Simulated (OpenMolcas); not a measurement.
**C2H4O (oxirane): B97-D (no dispersion term)/ANO-R3 (sfX2C, RICD fitting)**

Aim: the vertical ionisation energy of C2H4O (oxirane) at B97-D (no dispersion term)/ANO-R3 (sfX2C, RICD fitting), from 2 runs. 

The results are computed with OpenMolcas 26.06.

**Measured values to compare with.**

From NIST CCCBDB, for the gas: dipole moment 1.89 D.

The results are compared with them further down.

### Step 1. Starting point

C2H4O: 7 atoms, total charge 0, spin state singlet. As SMILES, `C1CO1`. Geometry: relaxed at PBE0-D4/def2-TZVP.

Bond lengths: C1–C2 1.458 Å, C1–O3 1.416 Å, C2–O3 1.416 Å, C1–H4 1.087 Å, C1–H5 1.087 Å, C2–H6 1.087 Å, C2–H7 1.087 Å. Some angles: C1–C2–O3 59.0°, C2–C1–O3 59.0°, C1–O3–C2 62.0°, C1–C2–H6 119.5°, C1–C2–H7 119.5°, O3–C2–H6 115.3°, O3–C2–H7 115.3°, C2–C1–H4 119.5°, C2–C1–H5 119.5°, O3–C1–H4 115.3°.

### Step 2. A single-point energy at B97-D (no dispersion term)/ANO-R3 (sfX2C, RICD fitting)

job.input reads:

```
&GATEWAY
Coord
7
bohr
C     -1.14233944    -0.51570626    -0.57390982
C      1.22832198     0.31029303     0.56124866
O     -0.64231791     2.07983257    -0.16308336
H     -1.17011842    -1.10492287    -2.54149267
H     -2.60479849    -1.32866644     0.61775147
H      1.50611172     0.10355699     2.58609020
H      2.94079180     0.32730056    -0.57315393
Basis=ANO-R3
Group=NoSym
RICD
&SEWARD
&SCF
KSDFT=GGA_XC_B97_D
PrOrbitals=1 1
```

Started as:

```
export MOLCAS_MEM=1860
pymolcas job.input > job.log
```

Output:

```text
--- Start Module: gateway ---
[...]
--- Stop Module: gateway /rc=_RC_ALL_IS_WELL_ ---
--- Start Module: seward ---
[...]
      Basis functions          155
--- Stop Module: seward /rc=_RC_ALL_IS_WELL_ ---
[...]
--- Start Module: scf ---
[...]
 ###    WARNING:  Find_Functional: Dispersion corrections are                ###
 ###    not implemented!                                                     ###
 ###############################################################################
[...]
       Convergence after  13 Iterations
[...]
::    Total KS-DFT energy                            -153.8371003937
[...]
      Total spin, S                                     0.0000000000
[...]
      Total electronic charge=   24.000000
      Total            charge=   -0.000000
[...]
      Dipole Moment (debye):
      Origin of the operator (angstrom)=   -0.1029    0.3460   -0.0321
                   X=  5.1575E-01               Y= -1.6426E+00               Z=  1.1792E-01           Total=  1.7257E+00
      Quadrupole Moment (debye*angstrom):
[...]
--- Stop Module: scf /rc=_RC_ALL_IS_WELL_ ---
[...]
```

Wall time 27 s (1 thread of AMD EPYC 7R43 (Zen 3), shared host); peak memory 0.24 GiB.

### Step 3. The doublet cation, same level

job.inp reads:

```
&GATEWAY
  Coord
  7
  bohr
  C     -1.14233944    -0.51570626    -0.57390982
  C      1.22832198     0.31029303     0.56124866
  O     -0.64231791     2.07983257    -0.16308336
  H     -1.17011842    -1.10492287    -2.54149267
  H     -2.60479849    -1.32866644     0.61775147
  H      1.50611172     0.10355699     2.58609020
  H      2.94079180     0.32730056    -0.57315393
  Basis=ANO-R3
  Group=NoSym
  RICD

&SEWARD

&SCF
  UHF
  Charge=1
  Spin=2
  KSDFT=GGA_XC_B97_D
  PrOrbitals=1 1
```

Started as:

```
export MOLCAS_MEM=1860
pymolcas job.inp > job.log
```

Output:

```text
--- Start Module: gateway ---
[...]
--- Stop Module: gateway /rc=_RC_ALL_IS_WELL_ ---
--- Start Module: seward ---
[...]
      Basis functions          155
--- Stop Module: seward /rc=_RC_ALL_IS_WELL_ ---
[...]
--- Start Module: scf ---
[...]
 ###    WARNING:  Find_Functional: Dispersion corrections are                ###
 ###    not implemented!                                                     ###
 ###############################################################################
[...]
       Convergence after  19 Iterations
[...]
::    Total KS-DFT energy                            -153.4541697890
[...]
      Total spin, S                                     0.5021670133
[...]
      Total electronic charge=   23.000000
      Total            charge=    1.000000
[...]
      Dipole Moment (debye):
      Origin of the operator (angstrom)=   -0.1029    0.3460   -0.0321
                   X=  5.7175E-01               Y= -1.8203E+00               Z=  1.3095E-01           Total=  1.9125E+00
      Center of Charge (angstrom)
[...]
--- Stop Module: scf /rc=_RC_ALL_IS_WELL_ ---
[...]
```

Wall time 52 s (1 thread of AMD EPYC 7R43 (Zen 3), shared host); peak memory 0.25 GiB.

### Step 4. Summary of results

Level: B97-D (no dispersion term)/ANO-R3 (sfX2C, RICD fitting).

| quantity | value |
| --- | --- |
| singlet C2H4O: total energy | -153.83710 Eh |
| singlet C2H4O: dipole moment | 1.73 D |
| singlet C2H4O: HOMO energy | -6.27 eV |
| singlet C2H4O: LUMO energy | 0.06 eV |
| singlet C2H4O: HOMO–LUMO gap | 6.34 eV |
| doublet cation: total energy | -153.45417 Eh |
| doublet cation: HOMO energy (highest over α and β) | -15.69 eV |
| doublet cation: LUMO energy (lowest over α and β) | -14.49 eV |
| doublet cation: ⟨S²⟩ | 0.754 |
| vertical ionisation energy (to the doublet cation) | 10.420 eV |

In words: The vertical ionisation energy comes to 10.42 eV (240 kcal/mol). The negative HOMO energy of the first species, 6.27 eV, lies 4.15 eV below that difference. Mulliken charges (singlet C2H4O) run from -0.26 on O3 to +0.16 on C2. At B97-D (no dispersion term)/ANO-R3: The measured dipole moment is 1.89 D (NIST CCCBDB); the computed value is 0.16 D (9 %) too low.
